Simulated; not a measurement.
Results of PBEsol-D3(BJ) (plane waves, PAW) for rhombohedral A7 As.

Run with plane-wave cutoff 520 eV, 18×18×18 k mesh, Fermi–Dirac smearing 0.05 eV, scalar-relativistic PAW data made under PBE.

Cell (relaxed at this level):

Space group R-3m, hexagonal axes (No. 166); a = 3.7454 Å, b = 3.7454 Å, c = 9.7550 Å, α = 90.00°, β = 90.00°, γ = 120.00°

| atom | site | symmetry | x | y | z |
|---|---|---|---|---|---|
| As | 6c | 3m | 0.0000 | 0.0000 | 0.2328 |
(The calculation used a cell of 2 atoms; values per cell refer to that cell.)

Give the computed bulk modulus B0 and pressure derivative B′ of the bulk modulus.


* **bulk modulus B0**: 63.0 GPa
* **pressure derivative B′ of the bulk modulus**: 5.7

The run finds no gap.

Measured, for comparison: bulk modulus 40.8 GPa (copied from a table, unchecked, extrapolated to 0 K and zero-point effects removed; as tabulated in Lejaeghere et al. (2013), arXiv:1204.2733). Computed (rounded) less measured: bulk modulus not scored (unchecked).

Note: the bulk modulus comes from volumes at which shape and atoms were relaxed.

Computed values are for the static lattice.

Computing time: roughly 5 core-minutes.
